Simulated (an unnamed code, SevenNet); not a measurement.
## Ladder of methods for the bulk modulus B0 of chalcopyrite AgGaS₂

Reference value: 67 GPa (measured, temperature not stated, no zero-point or thermal correction, our sources range from 60.0 to 72.2; as tabulated in Toher et al. (2017), arXiv:1611.05714).

| level (code) | value (GPa) | cell (Å³/atom) |
|---|---|---|
| SevenNet-0 | 55.7 | 22.16 |
| SevenNet-l3i5 | 60.2 | 22.19 |
| LDA (unnamed code) | [?] | 20.27 |
| PBE (unnamed code) | 60.5 | 22.14 |
| PBEsol (unnamed code) | [?] | 20.96 |
| r²SCAN (unnamed code) | 68.3 | 21.52 |

Problem. Fill in the missing entries.

Solution. 
- LDA (unnamed code), value (GPa): 80.8
- PBEsol (unnamed code), value (GPa): 72.3

Differences against the reference: SevenNet-0 -16.9 %, SevenNet-l3i5 -10.1 %, LDA +21 %, PBE -9.7 %, PBEsol +7.9 %, r²SCAN +1.9 %.

The levels aren't ranked against this reference (sources at odds).

The measured value isn't corrected to a static lattice, so vibrations enter the comparison. A static lattice is as a rule stiffer than a warm one, by over a tenth in soft solids.  Each level is taken at its own relaxed cell. Cutoffs differ between the levels. The unnamed code's density-functional and Hartree–Fock values are scalar-relativistic unless marked +SOC, with PAW data made under PBE.

Machine-learned potentials (SevenNet-0, SevenNet-l3i5) are trained on DFT data: a solid inside that data is no test of them.

Differences are worked out from the printed values.
